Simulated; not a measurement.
The molecule NaCl, closed-shell singlet (the spin of the measured ground state).

Constants: fifth-degree fit in 1/R to seven points, most abundant isotopes. Runs in def2 and cc sets follow the lowest solution found near the PBE0 minimum. The singlet is held restricted.

Correlated levels freeze the inner cores; with def2 sets outer-core shells near the valence are correlated too.

The values were computed with an electronic-structure code. Values without a source in brackets are computed.

Quantity: ω_e, from seven points a level.

Costs are ratios of core time to PBE/def2-TZVPP (roughly 7 s), for whole runs (searches for the state included, and forces where a run took them) on one shared machine, so rough; each error counts from the measured 364.68 cm⁻¹ [Irikura, J. Phys. Chem. Ref. Data 36, 389 (2007)].

```tsv
level	basis functions	cost
SVWN5/def2-TZVPP	74	×0.9
PBE/def2-TZVPP	74	×1
PBE0/def2-TZVPP	74	×1
B3LYP/def2-TZVPP	74	×1
BHLYP/def2-TZVPP	74	×1
CAM-B3LYP/def2-TZVPP	74	×2
B2PLYP/def2-TZVPP	74	×2
r2SCAN/def2-TZVPP	74	×2
CCSD(T)/def2-TZVPP	74	×3
B97M-V/def2-TZVPP	74	×3
wB97X-V/def2-TZVPP	74	×4
CCSD(T)/def2-QZVPP	128	×10
```

**Question.** What does the step from CCSD(T)/def2-TZVPP to CCSD(T)/def2-QZVPP cost and buy?

**Answer.** 74 to 128 functions, cost ×4 (rough); the error goes from 0 to 7 cm⁻¹.

Each error (cm⁻¹): SVWN5/def2-TZVPP 8; PBE/def2-TZVPP -7; PBE0/def2-TZVPP 0; B3LYP/def2-TZVPP -2; BHLYP/def2-TZVPP 7; CAM-B3LYP/def2-TZVPP 7; B2PLYP/def2-TZVPP 1; r2SCAN/def2-TZVPP -1; CCSD(T)/def2-TZVPP 0; B97M-V/def2-TZVPP 2; wB97X-V/def2-TZVPP 3; CCSD(T)/def2-QZVPP 7.
